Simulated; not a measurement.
Ti (hcp (Mg type)): measured values beside static-lattice DFT from the program (plane waves, PAW), each functional on its own relaxed cell.

Basis and source of the measured values:
- V: static lattice; 0 K; as given in K. Lejaeghere, V. Van Speybroeck, G. Van Oost et al., Critical reviews in solid state and materials sciences (2013), arXiv:1204.2733
- B₀: static lattice; 0 K; zero-point energy and finite temperature contributions removed; as given in Vázquez-Parga, Fernández-Martínez, Viñes, J. Chem. Theory Comput. (2023), doi:10.1021/acs.jctc.3c00612
- C11, C12, C13, C33, C44: 0 K or low temperature; 4 K; as given in Alberto Ferrari, Malte Schröder, Yury Lysogorskiy et al., Modelling and Simulation in Materials Science and Engineering (2019), arXiv:1905.01197

```json
[
 {"quantity": "V (Å³/atom)", "measured": "17.50", "PBE": "___", "r²SCAN": "17.31"},
 {"quantity": "B₀ (GPa)", "measured": "108", "PBE": "___", "r²SCAN": "117"},
 {"quantity": "C11 (GPa)", "measured": "176", "PBE": "–", "r²SCAN": "178"},
 {"quantity": "C12 (GPa)", "measured": "87.0", "PBE": "–", "r²SCAN": "98.2"},
 {"quantity": "C13 (GPa)", "measured": "68.0", "PBE": "–", "r²SCAN": "76.0"},
 {"quantity": "C33 (GPa)", "measured": "191", "PBE": "–", "r²SCAN": "196"},
 {"quantity": "C44 (GPa)", "measured": "51.0", "PBE": "–", "r²SCAN": "47.7"}
]
```

Question: What belongs in the gaps?

Answer: 
- V (Å³/atom), PBE: 17.39
- B₀ (GPa), PBE: 112

Errors where the measurement is reduced to the static lattice: V: PBE -0.6 %, r²SCAN -1.1 %; B₀: PBE 3.1 %, r²SCAN 7.9 %.

Where the basis is not the static lattice, differences also hold thermal and zero-point effects, which the calculations leave out.

All cells were relaxed under the symmetry of their starts (and spin orders); stability against distortions was not tested throughout. Rows with no word on spin ran without spin polarisation.

Potentials: the earlier of the program's two PAW sets. The files were generated under PBE; for other functionals the program regenerates the frozen cores, and for LDA and PBEsol the local potential too.

The program is a plane-wave DFT code.
